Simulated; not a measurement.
Given:

P:
```cif
data_P8
_chemical_formula_sum 'P8'
_space_group_name_H-M_alt 'Cmce'
_space_group_IT_number 64
_space_group_name_Hall '-C 2ac 2'
_cell_length_a 3.29763
_cell_length_b 10.68769
_cell_length_c 4.47307
_cell_angle_alpha 90.000
_cell_angle_beta 90.000
_cell_angle_gamma 90.000
loop_
_atom_site_label
_atom_site_type_symbol
_atom_site_symmetry_multiplicity
_atom_site_Wyckoff_symbol
_atom_site_fract_x
_atom_site_fract_y
_atom_site_fract_z
_atom_site_occupancy
P1 P 8 f 0.00000 0.40123 0.41435 1
```
(The calculation used a cell of 4 atoms; values per cell refer to that cell.)

This is the r²SCAN+D4-relaxed structure.

Problem. All from r²SCAN+D4 (plane waves, PAW), unless another level is named. Estimate the bulk modulus (Birch–Murnaghan fit).

Solution. 23.4 GPa.

Problem. Next, the highest zone-centre frequency?

Solution. 479 cm⁻¹.

The r²SCAN+D4 relaxation kept the symmetry of its start; of distortions, only those at the zone centre were tested. The measured gap is 0.35 eV (temperature not stated; as given in arXiv:1807.05623), which this level misses. As this level gives no gap, phonon frequencies hold no LO–TO term and depend on the k-mesh and smearing (Fermi–Dirac, 0.1 eV here).

Potentials: the later of the program's two PAW sets.
